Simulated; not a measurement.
A calculation on rock-salt ScN returned lattice constant a 4.466 Å, bulk modulus 213 GPa.

For reference: lattice constant a 4.501 Å (measured, room temperature, no zero-point or thermal correction, our sources range from 4.500 to 4.520; as tabulated in Ekuma et al. (2012), arXiv:1206.4277).

**Question.** Which level of theory produced these numbers?
(A) HSE06
(B) Hartree–Fock
(C) PBEsol
(D) r²SCAN

**Answer.** C, PBEsol

The others give: r²SCAN 4.498 Å, 213 GPa; HSE06 4.489 Å, 217 GPa; Hartree–Fock 4.562 Å, 218 GPa.

Unless a cell is named, each level is at its own relaxed cell (Hartree–Fock 11.87, HSE06 11.30, PBEsol 11.13, r²SCAN 11.38 Å³/atom).

Caveats: the gap of the solid is closed in this run (PBEsol). The program's density-functional and Hartree–Fock values are scalar-relativistic unless marked +SOC, with PAW data made under PBE.
